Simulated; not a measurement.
# C2H4O2S: a spread of methods and bases

How do the results and run time of C2H4O2S respond when the settings are drawn wide?

The runs use an electronic-structure code, Gaussian basis; the settings change from run to run.

**1. The molecule**

An earlier PBE0-D4 in a triple-zeta def2 set relaxation fixed the geometry.

9 atoms, charge 0, spin multiplicity 1.

Atoms are counted from 1 here; the program's logs count them from 0.

Bond lengths: O1–C2 1.203 Å, C2–C3 1.506 Å, C2–H6 1.103 Å, C3–O4 1.372 Å, C3–S5 1.839 Å, C3–H7 1.095 Å, O4–H8 0.971 Å, S5–H9 1.344 Å. Angles: O1–C2–C3 120.7°, O1–C2–H6 122.7°, C3–C2–H6 116.6°, C2–C3–O4 111.7°, C2–C3–S5 104.2°, C2–C3–H7 110.7°, O4–C3–S5 115.8°, O4–C3–H7 111.0°, S5–C3–H7 102.9°, C3–O4–H8 105.9°, C3–S5–H9 95.7°.

**2. wPBEh/def2-TZVPP**

This run has charge -1, multiplicity 2, coordinates scaled by 0.92.

in.yaml reads:

```yaml
crystal:
  periodic: [false, false, false]
  atoms:
    - {symbol: O, position_ang: [-1.348404, -0.388991, 0.896892]}
    - {symbol: C, position_ang: [-0.453154, 0.256083, 0.809648]}
    - {symbol: C, position_ang: [0.602508, -0.107353, -0.011316]}
    - {symbol: O, position_ang: [0.521023, -1.314277, -0.370614]}
    - {symbol: S, position_ang: [0.569657, 1.034780, -1.258947]}
    - {symbol: H, position_ang: [-0.375846, 1.152705, 1.279483]}
    - {symbol: H, position_ang: [1.484220, 0.076821, 0.439921]}
    - {symbol: H, position_ang: [-0.320067, -1.563748, -0.202320]}
    - {symbol: H, position_ang: [-0.598517, 0.811384, -1.598386]}
basis:
  gaussian: {orbitals: def2-TZVPP}
total_charge: -1
magnetization: {spin_polarized: true, initial_magnetization: 1}
hamiltonian: {xc: {name: wPBEh}}
```

Command:

```console
$ dft run in.yaml --threads 2 --pin off --events-out ev --progress --plain --max-ram 4352MiB
```

The program printed:

```text
Functional definition: wPBEh
  name "wPBEh"
  cite "Heyd, Scuseria & Ernzerhof, J. Chem. Phys. 118, 8207 (2003) doi:10.1063/1.1564060"
  cite "Krukau, Vydrov, Izmaylov & Scuseria, J. Chem. Phys. 125, 224106 (2006) doi:10.1063/1.2404663"
  cite "Heyd & Scuseria, J. Chem. Phys. 120, 7274 (2004) doi:10.1063/1.1668634"
  cite "Ernzerhof & Perdew, J. Chem. Phys. 109, 3313 (1998) doi:10.1063/1.476928"
  cite "Perdew, Burke & Ernzerhof, Phys. Rev. Lett. 77, 3865 (1996) doi:10.1103/PhysRevLett.77.3865"
  parent pbe
  parameter a = 0.25
  parameter omega = 0.11/bohr
  exchange = wpbe_x - a*pbe_x_sr(omega) + a*exact_x_sr(omega)
  correlation = pbe_c
1213 factors; their error is unknown
95 factors; integrals over basis functions are off by at most 2.8e-7 eV
mean field evaluation 1: about -17053.0205 eV, gradient 3.4e1 eV
mean field evaluation 2: about -17038.0514 eV, gradient 6.5e1 eV
mean field evaluation 4: about -17057.5682 eV, gradient 4.4e0 eV
mean field evaluation 8: about -17057.6350 eV, gradient 2.0e-1 eV
mean field evaluation 16: about -17057.6575 eV, gradient 4.9e-3 eV
mean field evaluation 32: about -17057.0002 eV, gradient 4.0e0 eV
mean field -17057.65745399 eV, -626.8573493387 hartree, gradient 1.9e-5 eV, S^2 0.754806; 3 other end points of the search recorded, 0 dependent functions left out
reference -17057.65748716 eV, -626.8573505576 hartree; 25, 24 occupied and 197, 198 virtual orbitals, 1213 factors
Total energy: -17057.65748716 eV, -626.8573505576 hartree
```

It took 14 s on 2 threads of Intel Xeon Platinum 8259CL at 2.50GHz, shared host; peak memory 0.76 GiB.

⟨S²⟩ 0.755.

**3. r2SCAN0/def2-mTZVPP**

Options: unrestricted orbitals, D3(BJ) with three-body dispersion.

in.yaml reads:

```yaml
crystal:
  periodic: [false, false, false]
  atoms:
    - {symbol: O, position_ang: [-1.465657, -0.422816, 0.974882]}
    - {symbol: C, position_ang: [-0.492559, 0.278352, 0.880052]}
    - {symbol: C, position_ang: [0.654900, -0.116688, -0.012300]}
    - {symbol: O, position_ang: [0.566329, -1.428562, -0.402841]}
    - {symbol: S, position_ang: [0.619192, 1.124761, -1.368420]}
    - {symbol: H, position_ang: [-0.408528, 1.252940, 1.390742]}
    - {symbol: H, position_ang: [1.613283, 0.083501, 0.478175]}
    - {symbol: H, position_ang: [-0.347899, -1.699726, -0.219913]}
    - {symbol: H, position_ang: [-0.650562, 0.881939, -1.737376]}
basis:
  gaussian: {orbitals: def2-mTZVPP}
magnetization: {spin_polarized: true, initial_magnetization: 0}
hamiltonian: {xc: {name: r2SCAN0}, dispersion: d3bjatm}
output: {forces: true}
```

Same command.

The program printed, cut to the lines that bear on the results:

```text
Functional definition: r2SCAN0
  name "r2SCAN0"
  cite "Bursch, Neugebauer, Ehlert & Grimme, J. Chem. Phys. 156, 134105 (2022) doi:10.1063/5.0086040"
  cite "Furness, Kaplan, Ning, Perdew & Sun, J. Phys. Chem. Lett. 11, 8208 (2020) doi:10.1021/acs.jpclett.0c02405"
  cite "Furness, Kaplan, Ning, Perdew & Sun, J. Phys. Chem. Lett. 11, 9248 (2020) doi:10.1021/acs.jpclett.0c03077"
  parent r2scan
[...]
1156 factors; their error is unknown
[...]
mean field -17065.49116180 eV, -627.1452327907 hartree, gradient 4.0e-5 eV, S^2 0.000000; 0 other end points of the search recorded, 0 dependent functions left out
[...]
reference -17065.49116859 eV, -627.1452330403 hartree; 24, 24 occupied and 109, 109 virtual orbitals, 1156 factors
Total energy: -17065.55162338 eV, -627.1474547128 hartree
Atom 0 at    -1.465657    -0.422816     0.974882 Å, force     0.223438     0.124109    -0.040137 eV/Å
Atom 1 at    -0.492559     0.278352     0.880052 Å, force    -0.139156    -0.003396     0.081597 eV/Å
Atom 2 at     0.654900    -0.116688    -0.012300 Å, force     0.102155    -0.079338     0.228682 eV/Å
Atom 3 at     0.566329    -1.428562    -0.402841 Å, force    -0.233015     0.018691     0.058538 eV/Å
Atom 4 at     0.619192     1.124761    -1.368420 Å, force    -0.064377     0.093039    -0.161133 eV/Å
Atom 5 at    -0.408528     1.252940     1.390742 Å, force    -0.021109    -0.139536    -0.070594 eV/Å
Atom 6 at     1.613283     0.083501     0.478175 Å, force    -0.119959    -0.058931    -0.053592 eV/Å
Atom 7 at    -0.347899    -1.699726    -0.219913 Å, force     0.201970     0.037315    -0.047542 eV/Å
Atom 8 at    -0.650562     0.881939    -1.737376 Å, force     0.050052     0.008047     0.004179 eV/Å
Dipole moment:     0.060177     0.246886     0.142621 e Å
```

Run time: 6.5 s. Hardware: 2 threads of Intel Xeon Platinum 8259CL at 2.50GHz, shared host.

Largest force 0.263 eV/Å, dipole 1.40 D, ⟨S²⟩ 0.000.

**4. r2SCANh/def2-mTZVP**

Set apart from the defaults: D4 dispersion, high accuracy, the search for lower states set to light.

Changes to in.yaml since step 3:

```diff
@@ -13,5 +13,6 @@
 basis:
-  gaussian: {orbitals: def2-mTZVPP}
-magnetization: {spin_polarized: true, initial_magnetization: 0}
-hamiltonian: {xc: {name: r2SCAN0}, dispersion: d3bjatm}
+  gaussian: {orbitals: def2-mTZVP}
+hamiltonian: {xc: {name: r2SCANh}, dispersion: d4}
+accuracy: high
+scf: {lower_state_search: light}
 output: {forces: true}
```

Same command.

The program printed, cut to the lines that bear on the results:

```text
Functional definition: r2SCANh
  name "r2SCANh"
  cite "Bursch, Neugebauer, Ehlert & Grimme, J. Chem. Phys. 156, 134105 (2022) doi:10.1063/5.0086040"
  cite "Furness, Kaplan, Ning, Perdew & Sun, J. Phys. Chem. Lett. 11, 8208 (2020) doi:10.1021/acs.jpclett.0c02405"
  cite "Furness, Kaplan, Ning, Perdew & Sun, J. Phys. Chem. Lett. 11, 9248 (2020) doi:10.1021/acs.jpclett.0c03077"
  parent r2scan
[...]
2430 factors; integrals over basis functions are off by at most 3.8e-9 eV
[...]
mean field -17065.81182075 eV, -627.1570167898 hartree, gradient 8.6e-8 eV, S^2 0.000000; 0 other end points of the search recorded, 0 dependent functions left out
[...]
reference -17065.81182143 eV, -627.1570168149 hartree; 24, 24 occupied and 96, 96 virtual orbitals, 2430 factors
Total energy: -17065.85963848 eV, -627.1587740589 hartree
Atom 0 at    -1.465657    -0.422816     0.974882 Å, force    -0.412767    -0.286309     0.022693 eV/Å
Atom 1 at    -0.492559     0.278352     0.880052 Å, force     0.358024     0.315753     0.033782 eV/Å
Atom 2 at     0.654900    -0.116688    -0.012300 Å, force     0.128475    -0.012687     0.317434 eV/Å
Atom 3 at     0.566329    -1.428562    -0.402841 Å, force     0.106515    -0.185907    -0.081251 eV/Å
Atom 4 at     0.619192     1.124761    -1.368420 Å, force     0.207393     0.319054    -0.217996 eV/Å
Atom 5 at    -0.408528     1.252940     1.390742 Å, force    -0.001399     0.000999     0.003936 eV/Å
Atom 6 at     1.613283     0.083501     0.478175 Å, force    -0.038577    -0.025069    -0.028296 eV/Å
Atom 7 at    -0.347899    -1.699726    -0.219913 Å, force    -0.133101    -0.055356     0.011860 eV/Å
Atom 8 at    -0.650562     0.881939    -1.737376 Å, force    -0.214563    -0.070478    -0.062162 eV/Å
Dipole moment:     0.035620     0.232570     0.144574 e Å
```

It took 13 s on 2 threads of Intel Xeon Platinum 8259CL at 2.50GHz, shared host; peak memory 0.57 GiB.

Largest force 0.503 eV/Å, dipole 1.33 D.

**5. r2SCAN/def2-TZVPD**

This run has unrestricted orbitals, atoms shaken by 0.03 Å, the search for lower states set to light.

in.yaml reads:

```yaml
crystal:
  periodic: [false, false, false]
  atoms:
    - {symbol: O, position_ang: [-1.507738, -0.426057, 0.968512]}
    - {symbol: C, position_ang: [-0.485336, 0.258565, 0.923556]}
    - {symbol: C, position_ang: [0.635804, -0.181859, -0.013845]}
    - {symbol: O, position_ang: [0.521504, -1.416593, -0.357857]}
    - {symbol: S, position_ang: [0.579812, 1.123869, -1.381420]}
    - {symbol: H, position_ang: [-0.403335, 1.242897, 1.408345]}
    - {symbol: H, position_ang: [1.562519, 0.067078, 0.471216]}
    - {symbol: H, position_ang: [-0.308775, -1.729298, -0.214575]}
    - {symbol: H, position_ang: [-0.683300, 0.896434, -1.795550]}
basis:
  gaussian: {orbitals: def2-TZVPD}
magnetization: {spin_polarized: true, initial_magnetization: 0}
hamiltonian: {xc: {name: r2SCAN}}
scf: {lower_state_search: light}
```

Same command.

The program printed:

```text
Functional definition: r2SCAN
  name "r2SCAN"
  cite "Furness, Kaplan, Ning, Perdew & Sun, J. Phys. Chem. Lett. 11, 8208 (2020) doi:10.1021/acs.jpclett.0c02405"
  cite "Furness, Kaplan, Ning, Perdew & Sun, J. Phys. Chem. Lett. 11, 9248 (2020) doi:10.1021/acs.jpclett.0c03077"
  parent r2scan
  parameter k0 = 0.174
  parameter k1 = 0.065
  parameter a1 = 4.9479
  exchange = r2scan_x(k0 = k0, k1 = k1, a1 = a1)
  correlation = r2scan_c
1213 factors; their error is unknown
mean field evaluation 1: about -17058.2078 eV, gradient 4.8e1 eV
mean field evaluation 2: about -17008.2108 eV, gradient 1.1e2 eV
mean field evaluation 4: about -17065.9255 eV, gradient 1.5e1 eV
mean field evaluation 8: about -17066.7195 eV, gradient 1.3e-1 eV
mean field evaluation 16: about -17066.6883 eV, gradient 6.2e-3 eV
mean field -17066.68832608 eV, -627.1892277665 hartree, gradient 8.3e-5 eV, S^2 0.000000; 0 other end points of the search recorded, 0 dependent functions left out
reference -17066.68835534 eV, -627.1892288421 hartree; 24, 24 occupied and 212, 212 virtual orbitals, 1213 factors
Total energy: -17066.68835534 eV, -627.1892288421 hartree
```

Wall time 11 s (2 threads of Intel Xeon Platinum 8259CL at 2.50GHz, shared host).

⟨S²⟩ 0.000.

**6. PBEsol/aug-pcseg-2**

Options: atoms shaken by 0.08 Å, a point charge of -1.00 e beside it.

in.yaml reads:

```yaml
crystal:
  periodic: [false, false, false]
  atoms:
    - {symbol: O, position_ang: [-1.354288, -0.341485, 1.031301]}
    - {symbol: C, position_ang: [-0.415460, 0.256998, 0.856438]}
    - {symbol: C, position_ang: [0.642786, -0.094836, -0.059923]}
    - {symbol: O, position_ang: [0.764228, -1.386581, -0.334636]}
    - {symbol: S, position_ang: [0.631513, 1.175602, -1.355472]}
    - {symbol: H, position_ang: [-0.417300, 1.214397, 1.389431]}
    - {symbol: H, position_ang: [1.527531, 0.110495, 0.489287]}
    - {symbol: H, position_ang: [-0.271713, -1.747115, -0.203882]}
    - {symbol: H, position_ang: [-0.700497, 0.859401, -1.706566]}
basis:
  gaussian: {orbitals: aug-pcseg-2, point_charges: [{charge: -1.00, position_ang: [4.343, 0.723, 0.714]}]}
hamiltonian: {xc: {name: PBEsol}}
```

Same command.

The program printed:

```text
Functional definition: PBEsol
  name "PBEsol"
  cite "Perdew et al., Phys. Rev. Lett. 100, 136406 (2008) doi:10.1103/PhysRevLett.100.136406"
  cite "Perdew, Burke & Ernzerhof, Phys. Rev. Lett. 77, 3865 (1996) doi:10.1103/PhysRevLett.77.3865"
  parent pbesol
  exchange = pbesol_x
  correlation = pbesol_c
1368 factors; their error is unknown
mean field evaluation 1: about -17005.7763 eV, gradient 8.1e1 eV
mean field evaluation 2: about -16860.7511 eV, gradient 2.3e2 eV
mean field evaluation 4: about -17017.2016 eV, gradient 3.4e1 eV
mean field evaluation 8: about -17019.3453 eV, gradient 3.9e-1 eV
mean field evaluation 16: about -17019.2842 eV, gradient 2.7e-3 eV
mean field -17019.28420152 eV, -625.4471583208 hartree, gradient 7.0e-5 eV, S^2 0.000000; 0 other end points of the search recorded, 0 dependent functions left out
reference -17019.28427125 eV, -625.4471608833 hartree; 24, 24 occupied and 302, 302 virtual orbitals, 1368 factors
Total energy: -17019.28427125 eV, -625.4471608833 hartree
```

It took 6 s on 2 threads of Intel Xeon Platinum 8259CL at 2.50GHz, shared host; peak memory 0.51 GiB.

**7. PBE-QIDH/ANO-RCC-VTZP**

This run has atoms shaken by 0.03 Å, density fitting with cc-pVTZ-jkfit.

in.yaml reads:

```yaml
crystal:
  periodic: [false, false, false]
  atoms:
    - {symbol: O, position_ang: [-1.505185, -0.410096, 1.000779]}
    - {symbol: C, position_ang: [-0.479188, 0.303833, 0.907595]}
    - {symbol: C, position_ang: [0.646109, -0.171078, -0.033570]}
    - {symbol: O, position_ang: [0.561939, -1.444779, -0.396415]}
    - {symbol: S, position_ang: [0.604875, 1.104431, -1.358019]}
    - {symbol: H, position_ang: [-0.361208, 1.247661, 1.340290]}
    - {symbol: H, position_ang: [1.660777, 0.089091, 0.436964]}
    - {symbol: H, position_ang: [-0.348923, -1.656796, -0.183431]}
    - {symbol: H, position_ang: [-0.686438, 0.882898, -1.739061]}
basis:
  gaussian: {orbitals: ANO-RCC-VTZP, fitting: {mean_field: cc-pVTZ-jkfit}}
hamiltonian: {xc: {name: PBE-QIDH}}
```

Launched as before.

The program printed, cut to the lines that bear on the results:

```text
Functional definition: PBE-QIDH
  name "PBE-QIDH"
  cite "Brémond, Sancho-García, Pérez-Jiménez & Adamo, J. Chem. Phys. 141, 031101 (2014) doi:10.1063/1.4890314"
  cite "Perdew, Burke & Ernzerhof, Phys. Rev. Lett. 77, 3865 (1996) doi:10.1103/PhysRevLett.77.3865"
[...]
557 factors; integrals over basis functions are off by at most 4.4e-1 eV
[...]
mean field -17080.37826188 eV, -627.6923236277 hartree, gradient 6.7e-6 eV, S^2 0.000000; 0 other end points of the search recorded, 0 dependent functions left out
9 core orbitals not correlated: weight in the atoms' cores, before any rotation towards them, 1.000 or more for the frozen orbitals, at most 0.000 for the correlated occupied ones
reference -17080.37828103 eV, -627.6923243318 hartree; 15, 15 occupied and 186, 186 virtual orbitals, 557 factors
second order -30.22672951 eV of doubles, -0.00000000 eV of singles
Total energy: -17090.45385754 eV, -628.0625949388 hartree
Relativity: scalar
```

Wall time 7 s (2 threads of Intel Xeon Platinum 8259CL at 2.50GHz, shared host).

**8. PBEsol/def2-mTZVP**

This run has multiplicity 3, D3(BJ) dispersion, high accuracy.

in.yaml reads:

```yaml
crystal:
  periodic: [false, false, false]
  atoms:
    - {symbol: O, position_ang: [-1.465657, -0.422816, 0.974882]}
    - {symbol: C, position_ang: [-0.492559, 0.278352, 0.880052]}
    - {symbol: C, position_ang: [0.654900, -0.116688, -0.012300]}
    - {symbol: O, position_ang: [0.566329, -1.428562, -0.402841]}
    - {symbol: S, position_ang: [0.619192, 1.124761, -1.368420]}
    - {symbol: H, position_ang: [-0.408528, 1.252940, 1.390742]}
    - {symbol: H, position_ang: [1.613283, 0.083501, 0.478175]}
    - {symbol: H, position_ang: [-0.347899, -1.699726, -0.219913]}
    - {symbol: H, position_ang: [-0.650562, 0.881939, -1.737376]}
basis:
  gaussian: {orbitals: def2-mTZVP}
magnetization: {spin_polarized: true, initial_magnetization: 2}
hamiltonian: {xc: {name: PBEsol}, dispersion: d3bj}
accuracy: high
```

The command is unchanged.

The program printed:

```text
Functional definition: PBEsol
  name "PBEsol"
  cite "Perdew et al., Phys. Rev. Lett. 100, 136406 (2008) doi:10.1103/PhysRevLett.100.136406"
  cite "Perdew, Burke & Ernzerhof, Phys. Rev. Lett. 77, 3865 (1996) doi:10.1103/PhysRevLett.77.3865"
  parent pbesol
  exchange = pbesol_x
  correlation = pbesol_c
2430 factors; integrals over basis functions are off by at most 3.8e-9 eV
mean field evaluation 1: about -16998.5465 eV, gradient 5.9e1 eV
mean field evaluation 2: about -16738.8650 eV, gradient 1.9e2 eV
mean field evaluation 4: about -16994.3680 eV, gradient 6.5e1 eV
mean field evaluation 8: about -17015.2558 eV, gradient 2.9e0 eV
mean field evaluation 16: about -17015.3028 eV, gradient 7.7e-3 eV
mean field evaluation 32: about -17015.3028 eV, gradient 1.1e-8 eV
mean field evaluation 64: about -17014.6806 eV, gradient 2.1e0 eV
mean field -17015.30282528 eV, -625.3008454427 hartree, gradient 1.1e-8 eV, S^2 2.003524; 6 other end points of the search recorded, 0 dependent functions left out
reference -17015.30282864 eV, -625.3008455660 hartree; 25, 23 occupied and 95, 97 virtual orbitals, 2430 factors
Total energy: -17015.37520598 eV, -625.3035053841 hartree
```

Run time: 12 s. Hardware: 2 threads of Intel Xeon Platinum 8259CL at 2.50GHz, shared host; peak memory 0.49 GiB.

⟨S²⟩ 2.004.

**9. revPBE0/def2-TZVPD**

This run has charge -1, multiplicity 2, high accuracy.

Changes to in.yaml since step 8:

```diff
@@ -13,5 +13,6 @@
 basis:
-  gaussian: {orbitals: def2-mTZVP}
-magnetization: {spin_polarized: true, initial_magnetization: 2}
-hamiltonian: {xc: {name: PBEsol}, dispersion: d3bj}
+  gaussian: {orbitals: def2-TZVPD}
+total_charge: -1
+magnetization: {spin_polarized: true, initial_magnetization: 1}
+hamiltonian: {xc: {name: revPBE0}}
 accuracy: high
```

Same command.

The program printed, cut to the lines that bear on the results:

```text
Functional definition: revPBE0
  name "revPBE0"
  cite "Zhang & Yang, Phys. Rev. Lett. 80, 890 (1998) doi:10.1103/PhysRevLett.80.890"
  cite "Adamo & Barone, J. Chem. Phys. 110, 6158 (1999) doi:10.1063/1.478522"
  cite "Perdew, Burke & Ernzerhof, Phys. Rev. Lett. 77, 3865 (1996) doi:10.1103/PhysRevLett.77.3865"
[...]
3885 factors; integrals over basis functions are off by at most 3.7e-9 eV
[...]
mean field -17065.89086677 eV, -627.1599216774 hartree, gradient 8.4e-8 eV, S^2 0.754108; 7 other end points of the search recorded, 0 dependent functions left out
reference -17065.89087089 eV, -627.1599218291 hartree; 25, 24 occupied and 211, 212 virtual orbitals, 3885 factors
Total energy: -17065.89087089 eV, -627.1599218291 hartree
```

Run time: 79 s. Hardware: 2 threads of Intel Xeon Platinum 8259CL at 2.50GHz, shared host; peak memory 1.9 GiB.

⟨S²⟩ 0.754.

**10. The runs in one table**

```tsv
level	charge	multiplicity	geometry	functions	energy (eV)	time
wPBEh/def2-TZVPP	-1	2	scaled	222	-17057.657	14 s
r2SCAN0/def2-mTZVPP	0	1	relaxed	133	-17065.552	6.5 s
r2SCANh/def2-mTZVP	0	1	relaxed	120	-17065.860	13 s
r2SCAN/def2-TZVPD	0	1	shaken	236	-17066.688	11 s
PBEsol/aug-pcseg-2	0	1	shaken, point charge	326	-17019.284	6 s
PBE-QIDH/ANO-RCC-VTZP	0	1	shaken	210	-17090.454	7 s
PBEsol/def2-mTZVP	0	3	relaxed	120	-17015.375	12 s
revPBE0/def2-TZVPD	-1	2	relaxed	236	-17065.891	79 s
```

**11. Summary of results**

| quantity | value |
| --- | --- |
| runs | 8 |
| quickest | PBEsol/aug-pcseg-2, 6 s |
| slowest | revPBE0/def2-TZVPD, 79 s |
| spread of total energies, same state and geometry | 0.3 eV |
| dipole, same state and geometry | 1.33 to 1.40 D |

What this shows: Run time spans a factor of 13, from PBEsol/aug-pcseg-2 to revPBE0/def2-TZVPD. The jobs differ in tasks and options as well as level. At the PBE0-D4/def2-TZVP geometry and in the same state, runs without warnings or point charges leave forces up to 0.50 eV/Å (r2SCANh/def2-mTZVP).
